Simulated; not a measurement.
# BNH (doublet): PBE, BLYP, r2SCAN, B97M-V, PBE0, B3LYP, wB97M-V, B2PLYP over vertical spin and charge gaps, def2-QZVPP, part 2 of 3

Gaussian basis; def2-QZVPP, all electrons in the functionals, frozen cores in the correlation of double hybrids and RPA. Earlier steps stand in the parts before.

## (14) B97M-V, charge 0, doublet

in.yaml

```yaml
crystal:
  periodic: [false, false, false]
  atoms:
    - {symbol: B, position_ang: [0.000000, 0.000000, 0.043923]}
    - {symbol: N, position_ang: [0.000000, 0.000000, -1.261739]}
    - {symbol: H, position_ang: [0.000000, 0.000000, 1.217815]}
basis:
  gaussian: {orbitals: "def2-QZVPP.json"}
magnetization: {spin_polarized: true, initial_magnetization: 1}
hamiltonian: {xc: {name: B97M-V}}
```

Run with:

```sh
dft run in.yaml --threads 1 --pin off --events-out ev --progress --plain --max-ram 2393MiB
```

The program printed, cut to the lines that bear on the results:

```text
Functional definition: B97M-V
  name "B97M-V"
  cite "Mardirossian & Head-Gordon, J. Chem. Phys. 142, 074111 (2015) doi:10.1063/1.4907719"
  cite "Becke, J. Chem. Phys. 107, 8554 (1997) doi:10.1063/1.475007"
  cite "Vydrov & Van Voorhis, J. Chem. Phys. 133, 244103 (2010) doi:10.1063/1.3521275"
  # Of w^i u^j: cxij and so on, Table III.
[...]
  gx(w, u) = cx00 + cx01*u + cx02*u^2 + (cx10 + cx11*u)*w
[...]
  gos(w, u) = cos00 + cos01*u + cos03*u^3 + cos10*w + cos32*w^3*u^2
[...]
      + integral(e_c_pw_mod_opposite_spin*gos(b97_w_opposite, b97_u_opposite)) + vv10(b, c)
430 factors; their error is unknown
[...]
mean field -2180.33883890 eV, -80.1259744430 hartree, gradient 5.4e-5 eV, S^2 0.754743; 3 other end points of the search recorded, 0 dependent functions left out
reference -2180.33889457 eV, -80.1259764888 hartree; 7, 6 occupied and 137, 138 virtual orbitals, 430 factors
Total energy: -2180.33889457 eV, -80.1259764888 hartree
```

It took 12 s on 1 thread of Arm Neoverse V2, shared host.

From the report: ⟨S²⟩ of the determinant 0.755 (pure doublet: 0.75).

## (15) B97M-V, charge 0, quartet

in.yaml: that of step 14 with these lines changed.

```diff
@@ -8,3 +8,3 @@
   gaussian: {orbitals: "def2-QZVPP.json"}
-magnetization: {spin_polarized: true, initial_magnetization: 1}
+magnetization: {spin_polarized: true, initial_magnetization: 3}
 hamiltonian: {xc: {name: B97M-V}}
```

Same command.

The program printed, cut to the lines that bear on the results:

```text
Functional definition: B97M-V
  name "B97M-V"
  cite "Mardirossian & Head-Gordon, J. Chem. Phys. 142, 074111 (2015) doi:10.1063/1.4907719"
  cite "Becke, J. Chem. Phys. 107, 8554 (1997) doi:10.1063/1.475007"
  cite "Vydrov & Van Voorhis, J. Chem. Phys. 133, 244103 (2010) doi:10.1063/1.3521275"
  # Of w^i u^j: cxij and so on, Table III.
[...]
  gx(w, u) = cx00 + cx01*u + cx02*u^2 + (cx10 + cx11*u)*w
[...]
  gos(w, u) = cos00 + cos01*u + cos03*u^3 + cos10*w + cos32*w^3*u^2
[...]
      + integral(e_c_pw_mod_opposite_spin*gos(b97_w_opposite, b97_u_opposite)) + vv10(b, c)
430 factors; their error is unknown
[...]
mean field -2175.19249789 eV, -79.9368498990 hartree, gradient 1.5e-5 eV, S^2 3.762964; 2 other end points of the search recorded, 0 dependent functions left out
reference -2175.19256064 eV, -79.9368522050 hartree; 8, 5 occupied and 136, 139 virtual orbitals, 430 factors
Total energy: -2175.19256064 eV, -79.9368522050 hartree
```

Wall time 10 s (1 thread of Arm Neoverse V2, shared host).

From the report: ⟨S²⟩ of the determinant 3.763 (pure quartet: 3.75).

From charge 0, doublet: +5.146 eV.

## (16) B97M-V, charge 1, singlet

in.yaml: that of step 15 with these lines changed.

```diff
@@ -8,3 +8,4 @@
   gaussian: {orbitals: "def2-QZVPP.json"}
-magnetization: {spin_polarized: true, initial_magnetization: 3}
+total_charge: 1
+magnetization: {spin_polarized: true, initial_magnetization: 0}
 hamiltonian: {xc: {name: B97M-V}}
```

The command is unchanged.

The program printed, cut to the lines that bear on the results:

```text
Functional definition: B97M-V
  name "B97M-V"
  cite "Mardirossian & Head-Gordon, J. Chem. Phys. 142, 074111 (2015) doi:10.1063/1.4907719"
  cite "Becke, J. Chem. Phys. 107, 8554 (1997) doi:10.1063/1.475007"
  cite "Vydrov & Van Voorhis, J. Chem. Phys. 133, 244103 (2010) doi:10.1063/1.3521275"
  # Of w^i u^j: cxij and so on, Table III.
[...]
  gx(w, u) = cx00 + cx01*u + cx02*u^2 + (cx10 + cx11*u)*w
[...]
  gos(w, u) = cos00 + cos01*u + cos03*u^3 + cos10*w + cos32*w^3*u^2
[...]
      + integral(e_c_pw_mod_opposite_spin*gos(b97_w_opposite, b97_u_opposite)) + vv10(b, c)
430 factors; their error is unknown
[...]
mean field -2168.45785191 eV, -79.6893562243 hartree, gradient 4.3e-5 eV, S^2 1.004495; 10 other end points of the search recorded, 0 dependent functions left out
reference -2168.45789230 eV, -79.6893577083 hartree; 6, 6 occupied and 138, 138 virtual orbitals, 430 factors
Total energy: -2168.45789230 eV, -79.6893577083 hartree
```

Wall time 45 s (1 thread of Arm Neoverse V2, shared host); peak memory 0.29 GiB.

From the report: ⟨S²⟩ of the determinant 1.004 (pure singlet: 0.00). The determinant is far from a pure spin state, so its energy mixes those of several spin states (harmless only where they are near-degenerate, as at dissociation).

From charge 0, doublet: +11.881 eV.

## (17) B97M-V, charge 1, triplet

in.yaml: that of step 16 with these lines changed.

```diff
@@ -9,3 +9,3 @@
 total_charge: 1
-magnetization: {spin_polarized: true, initial_magnetization: 0}
+magnetization: {spin_polarized: true, initial_magnetization: 2}
 hamiltonian: {xc: {name: B97M-V}}
```

Launched as before.

The program printed, cut to the lines that bear on the results:

```text
Functional definition: B97M-V
  name "B97M-V"
  cite "Mardirossian & Head-Gordon, J. Chem. Phys. 142, 074111 (2015) doi:10.1063/1.4907719"
  cite "Becke, J. Chem. Phys. 107, 8554 (1997) doi:10.1063/1.475007"
  cite "Vydrov & Van Voorhis, J. Chem. Phys. 133, 244103 (2010) doi:10.1063/1.3521275"
  # Of w^i u^j: cxij and so on, Table III.
[...]
  gx(w, u) = cx00 + cx01*u + cx02*u^2 + (cx10 + cx11*u)*w
[...]
  gos(w, u) = cos00 + cos01*u + cos03*u^3 + cos10*w + cos32*w^3*u^2
[...]
      + integral(e_c_pw_mod_opposite_spin*gos(b97_w_opposite, b97_u_opposite)) + vv10(b, c)
430 factors; their error is unknown
[...]
mean field -2168.94980628 eV, -79.7074352138 hartree, gradient 1.6e-5 eV, S^2 2.006157; 3 other end points of the search recorded, 0 dependent functions left out
reference -2168.94984689 eV, -79.7074367061 hartree; 7, 5 occupied and 137, 139 virtual orbitals, 430 factors
Total energy: -2168.94984689 eV, -79.7074367061 hartree
```

It took 20 s on 1 thread of Arm Neoverse V2, shared host; peak memory 0.26 GiB.

From the report: ⟨S²⟩ of the determinant 2.006 (pure triplet: 2.00).

From charge 0, doublet: +11.389 eV.

## (18) PBE0, charge 0, doublet

in.yaml: that of step 17 with these lines changed.

```diff
@@ -8,4 +8,4 @@
   gaussian: {orbitals: "def2-QZVPP.json"}
-total_charge: 1
-magnetization: {spin_polarized: true, initial_magnetization: 2}
-hamiltonian: {xc: {name: B97M-V}}
+magnetization: {spin_polarized: true, initial_magnetization: 1}
+hamiltonian: {xc: {name: PBE0}}
+output: {orbitals: {seedname: orbitals}}
```

The command is unchanged.

The program printed, cut to the lines that bear on the results:

```text
Functional definition: PBE0
  name "PBE0"
  cite "Adamo & Barone, J. Chem. Phys. 110, 6158 (1999) doi:10.1063/1.478522"
  cite "Perdew, Burke & Ernzerhof, Phys. Rev. Lett. 77, 3865 (1996) doi:10.1103/PhysRevLett.77.3865"
  parent pbe
[...]
430 factors; their error is unknown
[...]
mean field -2177.43954494 eV, -80.0194273549 hartree, gradient 2.4e-5 eV, S^2 0.753736; 1 other end points of the search recorded, 0 dependent functions left out
reference -2177.43957350 eV, -80.0194284044 hartree; 7, 6 occupied and 137, 138 virtual orbitals, 430 factors
Total energy: -2177.43957350 eV, -80.0194284044 hartree
```

It took 2.6 s on 1 thread of Arm Neoverse V2, shared host.

From the report: ⟨S²⟩ of the determinant 0.754 (pure doublet: 0.75).

## (19) PBE0, charge 0, quartet

in.yaml: that of step 18 with these lines changed.

```diff
@@ -8,3 +8,3 @@
   gaussian: {orbitals: "def2-QZVPP.json"}
-magnetization: {spin_polarized: true, initial_magnetization: 1}
+magnetization: {spin_polarized: true, initial_magnetization: 3}
 hamiltonian: {xc: {name: PBE0}}
```

Launched as before.

The program printed, cut to the lines that bear on the results:

```text
Functional definition: PBE0
  name "PBE0"
  cite "Adamo & Barone, J. Chem. Phys. 110, 6158 (1999) doi:10.1063/1.478522"
  cite "Perdew, Burke & Ernzerhof, Phys. Rev. Lett. 77, 3865 (1996) doi:10.1103/PhysRevLett.77.3865"
  parent pbe
[...]
430 factors; their error is unknown
[...]
mean field -2172.50591941 eV, -79.8381199608 hartree, gradient 6.5e-6 eV, S^2 3.761423; 1 other end points of the search recorded, 0 dependent functions left out
reference -2172.50595341 eV, -79.8381212106 hartree; 8, 5 occupied and 136, 139 virtual orbitals, 430 factors
Total energy: -2172.50595341 eV, -79.8381212106 hartree
```

Wall time 2.4 s (1 thread of Arm Neoverse V2, shared host).

From the report: ⟨S²⟩ of the determinant 3.761 (pure quartet: 3.75).

From charge 0, doublet: +4.934 eV.

## (20) PBE0, charge 1, singlet

in.yaml: that of step 19 with these lines changed.

```diff
@@ -8,3 +8,4 @@
   gaussian: {orbitals: "def2-QZVPP.json"}
-magnetization: {spin_polarized: true, initial_magnetization: 3}
+total_charge: 1
+magnetization: {spin_polarized: true, initial_magnetization: 0}
 hamiltonian: {xc: {name: PBE0}}
```

Launched as before.

The program printed, cut to the lines that bear on the results:

```text
Functional definition: PBE0
  name "PBE0"
  cite "Adamo & Barone, J. Chem. Phys. 110, 6158 (1999) doi:10.1063/1.478522"
  cite "Perdew, Burke & Ernzerhof, Phys. Rev. Lett. 77, 3865 (1996) doi:10.1103/PhysRevLett.77.3865"
  parent pbe
[...]
430 factors; their error is unknown
[...]
mean field -2165.66107607 eV, -79.5865766079 hartree, gradient 5.4e-6 eV, S^2 1.004364; 10 other end points of the search recorded, 0 dependent functions left out
reference -2165.66109706 eV, -79.5865773793 hartree; 6, 6 occupied and 138, 138 virtual orbitals, 430 factors
Total energy: -2165.66109706 eV, -79.5865773793 hartree
```

Wall time 14 s (1 thread of Arm Neoverse V2, shared host).

From the report: ⟨S²⟩ of the determinant 1.004 (pure singlet: 0.00). The determinant is far from a pure spin state, so its energy mixes those of several spin states (harmless only where they are near-degenerate, as at dissociation).

From charge 0, doublet: +11.778 eV.

## (21) PBE0, charge 1, triplet

in.yaml: that of step 20 with these lines changed.

```diff
@@ -9,3 +9,3 @@
 total_charge: 1
-magnetization: {spin_polarized: true, initial_magnetization: 0}
+magnetization: {spin_polarized: true, initial_magnetization: 2}
 hamiltonian: {xc: {name: PBE0}}
```

Launched as before.

The program printed, cut to the lines that bear on the results:

```text
Functional definition: PBE0
  name "PBE0"
  cite "Adamo & Barone, J. Chem. Phys. 110, 6158 (1999) doi:10.1063/1.478522"
  cite "Perdew, Burke & Ernzerhof, Phys. Rev. Lett. 77, 3865 (1996) doi:10.1103/PhysRevLett.77.3865"
  parent pbe
[...]
430 factors; their error is unknown
[...]
mean field -2166.13422745 eV, -79.6039646004 hartree, gradient 1.8e-5 eV, S^2 2.004005; 1 other end points of the search recorded, 0 dependent functions left out
reference -2166.13424866 eV, -79.6039653797 hartree; 7, 5 occupied and 137, 139 virtual orbitals, 430 factors
Total energy: -2166.13424866 eV, -79.6039653797 hartree
```

Run time: 2.2 s. Hardware: 1 thread of Arm Neoverse V2, shared host.

From the report: ⟨S²⟩ of the determinant 2.004 (pure triplet: 2.00).

From charge 0, doublet: +11.305 eV.

## (22) B3LYP, charge 0, doublet

in.yaml

```yaml
crystal:
  periodic: [false, false, false]
  atoms:
    - {symbol: B, position_ang: [0.000000, 0.000000, 0.043923]}
    - {symbol: N, position_ang: [0.000000, 0.000000, -1.261739]}
    - {symbol: H, position_ang: [0.000000, 0.000000, 1.217815]}
basis:
  gaussian: {orbitals: "def2-QZVPP.json"}
magnetization: {spin_polarized: true, initial_magnetization: 1}
hamiltonian: {xc: {name: B3LYP}}
```

Same command.

The program printed, cut to the lines that bear on the results:

```text
Functional definition: B3LYP
  name "B3LYP"
  cite "Stephens, Devlin, Chabalowski & Frisch, J. Phys. Chem. 98, 11623 (1994) doi:10.1021/j100096a001"
  cite "Becke, Phys. Rev. A 38, 3098 (1988) doi:10.1103/PhysRevA.38.3098"
  cite "Lee, Yang & Parr, Phys. Rev. B 37, 785 (1988) doi:10.1103/PhysRevB.37.785"
  cite "Vosko, Wilk & Nusair, Can. J. Phys. 58, 1200 (1980) doi:10.1139/p80-159"
[...]
430 factors; their error is unknown
[...]
mean field -2180.52837113 eV, -80.1329396240 hartree, gradient 1.9e-5 eV, S^2 0.753207; 1 other end points of the search recorded, 0 dependent functions left out
reference -2180.52857008 eV, -80.1329469350 hartree; 7, 6 occupied and 137, 138 virtual orbitals, 430 factors
Total energy: -2180.52857008 eV, -80.1329469350 hartree
```

Wall time 2.8 s (1 thread of Arm Neoverse V2, shared host).

From the report: ⟨S²⟩ of the determinant 0.753 (pure doublet: 0.75).

## (23) B3LYP, charge 0, quartet

in.yaml: that of step 22 with these lines changed.

```diff
@@ -8,3 +8,3 @@
   gaussian: {orbitals: "def2-QZVPP.json"}
-magnetization: {spin_polarized: true, initial_magnetization: 1}
+magnetization: {spin_polarized: true, initial_magnetization: 3}
 hamiltonian: {xc: {name: B3LYP}}
```

Launched as before.

The program printed, cut to the lines that bear on the results:

```text
Functional definition: B3LYP
  name "B3LYP"
  cite "Stephens, Devlin, Chabalowski & Frisch, J. Phys. Chem. 98, 11623 (1994) doi:10.1021/j100096a001"
  cite "Becke, Phys. Rev. A 38, 3098 (1988) doi:10.1103/PhysRevA.38.3098"
  cite "Lee, Yang & Parr, Phys. Rev. B 37, 785 (1988) doi:10.1103/PhysRevB.37.785"
  cite "Vosko, Wilk & Nusair, Can. J. Phys. 58, 1200 (1980) doi:10.1139/p80-159"
[...]
430 factors; their error is unknown
[...]
mean field -2175.39167015 eV, -79.9441693445 hartree, gradient 5.6e-5 eV, S^2 3.758611; 2 other end points of the search recorded, 0 dependent functions left out
reference -2175.39187969 eV, -79.9441770450 hartree; 8, 5 occupied and 136, 139 virtual orbitals, 430 factors
Total energy: -2175.39187969 eV, -79.9441770450 hartree
```

Wall time 2.7 s (1 thread of Arm Neoverse V2, shared host).

From the report: ⟨S²⟩ of the determinant 3.759 (pure quartet: 3.75).

From charge 0, doublet: +5.137 eV.

## (24) B3LYP, charge 1, singlet

in.yaml: that of step 23 with these lines changed.

```diff
@@ -8,3 +8,4 @@
   gaussian: {orbitals: "def2-QZVPP.json"}
-magnetization: {spin_polarized: true, initial_magnetization: 3}
+total_charge: 1
+magnetization: {spin_polarized: true, initial_magnetization: 0}
 hamiltonian: {xc: {name: B3LYP}}
```

The command is unchanged.

The program printed, cut to the lines that bear on the results:

```text
Functional definition: B3LYP
  name "B3LYP"
  cite "Stephens, Devlin, Chabalowski & Frisch, J. Phys. Chem. 98, 11623 (1994) doi:10.1021/j100096a001"
  cite "Becke, Phys. Rev. A 38, 3098 (1988) doi:10.1103/PhysRevA.38.3098"
  cite "Lee, Yang & Parr, Phys. Rev. B 37, 785 (1988) doi:10.1103/PhysRevB.37.785"
  cite "Vosko, Wilk & Nusair, Can. J. Phys. 58, 1200 (1980) doi:10.1139/p80-159"
[...]
430 factors; their error is unknown
[...]
mean field -2168.64153926 eV, -79.6961066099 hartree, gradient 2.5e-5 eV, S^2 1.003278; 10 other end points of the search recorded, 0 dependent functions left out
reference -2168.64170649 eV, -79.6961127555 hartree; 6, 6 occupied and 138, 138 virtual orbitals, 430 factors
Total energy: -2168.64170649 eV, -79.6961127555 hartree
```

Wall time 16 s (1 thread of Arm Neoverse V2, shared host).

From the report: ⟨S²⟩ of the determinant 1.003 (pure singlet: 0.00). The determinant is far from a pure spin state, so its energy mixes those of several spin states (harmless only where they are near-degenerate, as at dissociation).

From charge 0, doublet: +11.887 eV.

## (25) B3LYP, charge 1, triplet

in.yaml: that of step 24 with these lines changed.

```diff
@@ -9,3 +9,3 @@
 total_charge: 1
-magnetization: {spin_polarized: true, initial_magnetization: 0}
+magnetization: {spin_polarized: true, initial_magnetization: 2}
 hamiltonian: {xc: {name: B3LYP}}
```

The command is unchanged.

The program printed, cut to the lines that bear on the results:

```text
Functional definition: B3LYP
  name "B3LYP"
  cite "Stephens, Devlin, Chabalowski & Frisch, J. Phys. Chem. 98, 11623 (1994) doi:10.1021/j100096a001"
  cite "Becke, Phys. Rev. A 38, 3098 (1988) doi:10.1103/PhysRevA.38.3098"
  cite "Lee, Yang & Parr, Phys. Rev. B 37, 785 (1988) doi:10.1103/PhysRevB.37.785"
  cite "Vosko, Wilk & Nusair, Can. J. Phys. 58, 1200 (1980) doi:10.1139/p80-159"
[...]
430 factors; their error is unknown
[...]
mean field -2169.06295479 eV, -79.7115933447 hartree, gradient 9.4e-6 eV, S^2 2.003150; 1 other end points of the search recorded, 0 dependent functions left out
reference -2169.06312146 eV, -79.7115994698 hartree; 7, 5 occupied and 137, 139 virtual orbitals, 430 factors
Total energy: -2169.06312146 eV, -79.7115994698 hartree
```

Wall time 2.9 s (1 thread of Arm Neoverse V2, shared host).

From the report: ⟨S²⟩ of the determinant 2.003 (pure triplet: 2.00).

From charge 0, doublet: +11.465 eV.

[end of part 2 of 3]
